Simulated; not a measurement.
For rock-salt BaO, PBEsol+SOC (plane waves, PAW) gives:

lattice constant a: 5.490 Å
bulk modulus: 77.8 GPa
band gap at the measured cell: 1.89 eV

Problem. What does HSE06 (plane waves, PAW) give for the same quantities?

Solution. 
- lattice constant a: 5.532 Å (goes up by 0.8 %)
- bulk modulus: 75.4 GPa (decreases by 3.1 %)
- band gap at the measured cell: 3.31 eV (increases by 1.42 eV)

For comparison: lattice constant a 5.54 Å (measured, 300 K, not corrected to a static lattice; as tabulated in Santana et al. (2016), arXiv:1608.06321); bulk modulus 74.1 GPa (measured, 300 K, not corrected to a static lattice; as tabulated in Santana et al. (2016), arXiv:1608.06321); band gap 4.4 eV (measured, temperature not stated, not corrected to a static lattice; as tabulated in Abedi et al. (2022), arXiv:2211.14644).

Changes are worked out from the printed values.

Unless a cell is named, each level is at its own relaxed cell (PBEsol+SOC 20.68, HSE06 21.16 Å³/atom).

Levels without +SOC have no spin–orbit coupling; where heavier elements are present it shifts gaps, mostly down, and can invert bands. Density-functional gaps are differences of (generalised) Kohn–Sham levels.

The program's density-functional and Hartree–Fock values are scalar-relativistic unless marked +SOC, with PAW data made under PBE.

The program is a code for electronic structure.
